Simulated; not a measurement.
**BNH (doublet): correlated methods under varied settings at distance B1–N2 = 1.234 Å**

What do other methods and options give for BNH (doublet) at this geometry, and how long do they take?

The runs use an electronic-structure code, Gaussian basis; the settings change from run to run.

24 further runs of the same task are left out: 5 for a known fault of the program, 16 that didn't finish, 3 set aside as unsound or not needed.

**1. The system**

The geometry derives from a PBE0/def2-TZVP stationary point (not a proven minimum). One bond is set to the value named and the two fragments are kept rigid.

3 atoms, charge 0, spin multiplicity 2.

Atoms are counted from 1 here; the program's logs count them from 0.

Bond lengths: B1–N2 1.234 Å, N2–H3 0.993 Å. Angles: B1–N2–H3 180.0°.

**2. MRCISD+Q(3,4)/6-31G**

The input, in.yaml:

```yaml
crystal:
  periodic: [false, false, false]
  atoms:
    - {symbol: B, position_ang: [0.000000, 0.000000, 1.153245]}
    - {symbol: N, position_ang: [0.000000, 0.000000, -0.080303]}
    - {symbol: H, position_ang: [0.000000, 0.000000, -1.072942]}
basis:
  gaussian: {orbitals: 6-31G}
magnetization: {spin_polarized: false, initial_magnetization: 1}
correlation: {method: fic_mrcisd_q, electrons: all, active_space: {window: {electrons: 3, orbitals: 4}, states: [{multiplicity: 2, weights: [0.5, 1]}]}}
accuracy: high
scf: {lower_state_search: off}
```

Launch:

```
dft run in.yaml --threads 1 --pin off --events-out ev --progress --plain --max-ram 2393MiB
```

Output (excerpt; [...] marks lines left out):

```text
Functional definition: HF
  name "HF"
  cite "Fock, Z. Phys. 61, 126 (1930) doi:10.1007/BF01340294"
  parent pbe
[...]
466 factors; integrals over basis functions are off by at most 2.5e-9 eV
[...]
mean field -2166.49285526 eV, -79.6171439291 hartree, gradient 8.2e-9 eV, S^2 0.750000; 0 other end points of the search recorded, 0 dependent functions left out
reference -2166.49285526 eV, -79.6171439291 hartree; 7, 6 occupied and 13, 14 virtual orbitals, 466 factors
state -2166.89522208 eV, -79.6319306370 hartree
state -2164.59218859 eV, -79.5472957173 hartree
contracted CI cycle   1: correlation 0.00000000 eV, 0.0000000000 hartree, residual 1.73e1 eV
contracted CI cycle   2: correlation -3.59212231 eV, -0.1320080601 hartree, residual 3.70e0 eV
contracted CI cycle   3: correlation -3.86746024 eV, -0.1421265424 hartree, residual 1.24e0 eV
contracted CI cycle   4: correlation -3.89671643 eV, -0.1432016875 hartree, residual 3.38e-1 eV
contracted CI cycle   5: correlation -3.89873778 eV, -0.1432759708 hartree, residual 9.85e-2 eV
contracted CI cycle   6: correlation -3.89890863 eV, -0.1432822494 hartree, residual 3.20e-2 eV
contracted CI cycle   7: correlation -3.89892649 eV, -0.1432829057 hartree, residual 9.59e-3 eV
contracted CI cycle   8: correlation -3.89892799 eV, -0.1432829609 hartree, residual 2.70e-3 eV
contracted CI cycle   9: correlation -3.89892811 eV, -0.1432829653 hartree, residual 8.48e-4 eV
[...]
contracted CI cycle   1: correlation 0.00000000 eV, 0.0000000000 hartree, residual 1.62e1 eV
contracted CI cycle   2: correlation -3.05800385 eV, -0.1123795688 hartree, residual 2.96e0 eV
contracted CI cycle   3: correlation -3.23978698 eV, -0.1190599757 hartree, residual 1.09e0 eV
contracted CI cycle   4: correlation -3.26431556 eV, -0.1199613842 hartree, residual 3.85e-1 eV
contracted CI cycle   5: correlation -3.26756835 eV, -0.1200809222 hartree, residual 1.49e-1 eV
contracted CI cycle   6: correlation -3.26799181 eV, -0.1200964841 hartree, residual 4.98e-2 eV
contracted CI cycle   7: correlation -3.26803939 eV, -0.1200982326 hartree, residual 1.62e-2 eV
contracted CI cycle   8: correlation -3.26804389 eV, -0.1200983977 hartree, residual 4.78e-3 eV
contracted CI cycle   9: correlation -3.26804431 eV, -0.1200984131 hartree, residual 1.54e-3 eV
contracted CI cycle  10: correlation -3.26804435 eV, -0.1200984149 hartree, residual 5.99e-4 eV
contracted CI cycle  11: correlation -3.26804436 eV, -0.1200984152 hartree, residual 2.44e-4 eV
contracted CI cycle  12: correlation -3.26804436 eV, -0.1200984152 hartree, residual 8.33e-5 eV
contracted CI cycle  13: correlation -3.26804436 eV, -0.1200984152 hartree, residual 2.51e-5 eV
contracted CI cycle  14: correlation -3.26804436 eV, -0.1200984152 hartree, residual 7.62e-6 eV
contracted CI cycle  15: correlation -3.26804436 eV, -0.1200984152 hartree, residual 2.38e-6 eV
state -2164.59218859 eV, -79.5472957173 hartree; corrected -2168.05627106 eV, -79.6745984000 hartree
Total energy: -2169.08795467 eV, -79.7125120733 hartree
Checks for a lower state left out: stability, starts, cluster_reference, orbital_swaps, neighbouring_geometries, increment
```

It took 1.4 s on 1 thread of Arm Neoverse V2, shared host.

From the report: 12 determinants; active occupations (of the averaged states) 1.61, 1.28, 0.10, 0.01.

**3. BCCD on ROHF/6-31G***

The input, in.yaml:

```yaml
crystal:
  periodic: [false, false, false]
  atoms:
    - {symbol: B, position_ang: [0.000000, 0.000000, 1.153245]}
    - {symbol: N, position_ang: [0.000000, 0.000000, -0.080303]}
    - {symbol: H, position_ang: [0.000000, 0.000000, -1.072942]}
basis:
  gaussian: {orbitals: "6-31G*"}
magnetization: {spin_polarized: false, initial_magnetization: 1}
correlation: {method: bccd, electrons: valence}
scf: {lower_state_search: light}
```

Same command.

Output (excerpt; [...] marks lines left out):

```text
Functional definition: HF
  name "HF"
  cite "Fock, Z. Phys. 61, 126 (1930) doi:10.1007/BF01340294"
  parent pbe
[...]
311 factors; integrals over basis functions are off by at most 4.9e-4 eV
[...]
mean field -2167.14879404 eV, -79.6412492348 hartree, gradient 2.2e-6 eV, S^2 0.750000; 4 other end points of the search recorded, 0 dependent functions left out
[...]
determinant -2167.14879404 eV, -79.6412492348 hartree, with singles and doubles -2173.52297737 eV, -79.8754961515 hartree
determinant -2164.82759040 eV, -79.5559465744 hartree, with singles and doubles -2170.71680121 eV, -79.7723710799 hartree
2 core orbitals not correlated: weight in the atoms' cores, before any rotation towards them, 1.000 or more for the frozen orbitals, at most 0.000 for the correlated occupied ones
reference -2167.14879404 eV, -79.6412492348 hartree; 5, 4 occupied and 25, 26 virtual orbitals, 311 factors
second order -5.99764294 eV of doubles, -0.02865432 eV of singles
cycle   1  -6.34586715 eV  change    2.8e-2 eV  update   1.8e-2
[...]
cycle  11  -6.35145110 eV  change    5.9e-6 eV  update   2.4e-6
Total energy: -2173.50024514 eV, -79.8746607576 hartree
```

It took 0.75 s on 1 thread of Arm Neoverse V2, shared host.

From the report: correlation -6.3515 eV; largest double amplitude 0.08.

**4. CCSDT(Q)/B on ROHF/6-31G***

Edit in.yaml of step 3 so:

```diff
@@ -9,3 +9,4 @@
 magnetization: {spin_polarized: false, initial_magnetization: 1}
-correlation: {method: bccd, electrons: valence}
-scf: {lower_state_search: light}
+correlation: {method: ccsdt_q_b, electrons: valence}
+scf: {lower_state_search: full}
+output: {forces: true}
```

Same command.

Output (excerpt; [...] marks lines left out):

```text
Functional definition: HF
  name "HF"
  cite "Fock, Z. Phys. 61, 126 (1930) doi:10.1007/BF01340294"
  parent pbe
[...]
535 factors; integrals over basis functions are off by at most 1.6e-7 eV
[...]
mean field -2167.14880967 eV, -79.6412498091 hartree, gradient 2.2e-6 eV, S^2 0.750000; 10 other end points of the search recorded, 0 dependent functions left out
[...]
determinant -2167.14880967 eV, -79.6412498091 hartree, with singles and doubles -2173.52298810 eV, -79.8754965457 hartree
determinant -2164.82758911 eV, -79.5559465270 hartree, with singles and doubles -2170.71681407 eV, -79.7723715523 hartree
2 core orbitals not correlated: weight in the atoms' cores, before any rotation towards them, 1.000 or more for the frozen orbitals, at most 0.000 for the correlated occupied ones
reference -2167.14880967 eV, -79.6412498091 hartree; 5, 4 occupied and 25, 26 virtual orbitals, 535 factors
second order -5.99765788 eV of doubles, -0.02865441 eV of singles
cycle   1  -6.07237854 eV  change   -4.5e-2 eV  update   9.1e-2
[...]
cycle  15  -6.63633028 eV  change   -2.0e-7 eV  update   1.1e-6
perturbative correction -0.01916827 eV, -0.0007044209 hartree
[...]
Total energy: -2173.80430822 eV, -79.8858348695 hartree
Atom 0 at     0.000000     0.000000     1.153245 Å, force    -0.000000    -0.000000     1.629759 eV/Å
Atom 1 at     0.000000     0.000000    -0.080303 Å, force     0.000000     0.000000    -1.245545 eV/Å
Atom 2 at     0.000000     0.000000    -1.072942 Å, force     0.000000    -0.000000    -0.384214 eV/Å
Dipole moment:    -0.000000    -0.000000    -0.156416 e Å
```

Wall time 51 s (1 thread of Arm Neoverse V2, shared host); peak memory 0.72 GiB.

From the report: correlation -6.6555 eV; T1 0.028; largest double amplitude 0.09.

**5. The runs in one table**

```csv
level,correlated,functions,energy (eV),time
"MRCISD+Q(3,4)/6-31G (mean of several states)",all,20,-2169.0880,1.4 s
BCCD on ROHF/6-31G*,valence,32,-2173.5002,0.75 s
CCSDT(Q)/B on ROHF/6-31G*,valence,32,-2173.8043,51 s
```

**6. Summary of results**

| quantity | value |
| --- | --- |
| runs | 3 |
| quickest | BCCD on ROHF/6-31G*, 0.75 s |
| slowest | CCSDT(Q)/B on ROHF/6-31G*, 51 s |

What this shows: Total energies in different bases, with other cores or another treatment of relativity can't be set against each other. CCSDT(Q)/B on ROHF/6-31G* took 67 times as long as BCCD on ROHF/6-31G*; the jobs differ in more than the method.
